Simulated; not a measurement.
# How well does each level of theory give the work function of the (100) face of fcc Pd?

Reference value: 5.48 ± 0.2 eV (measured, temperature not stated, sources range from 5.30 to 5.65; as tabulated in Patra et al. (2017), arXiv:1702.08515).

What do LDA, PBE, PBEsol give, and how far is each from the reference?


```tsv
level (code)	value (eV)	difference (eV)
LDA	5.51	+0.030
PBE	5.07	-0.41
PBEsol	5.21	-0.27
```

With a margin of 0.23 eV (twice that across the reference) picked here for doubts on the reference and the settings, and for temperature and zero-point motion, these levels can't be ranked.

Computed faces are unreconstructed. Each level is taken at its own relaxed cell. The program's density-functional and Hartree–Fock values are scalar-relativistic unless marked +SOC, with PAW data made under PBE.

Differences are worked out from the printed values.

The program is a first-principles code.
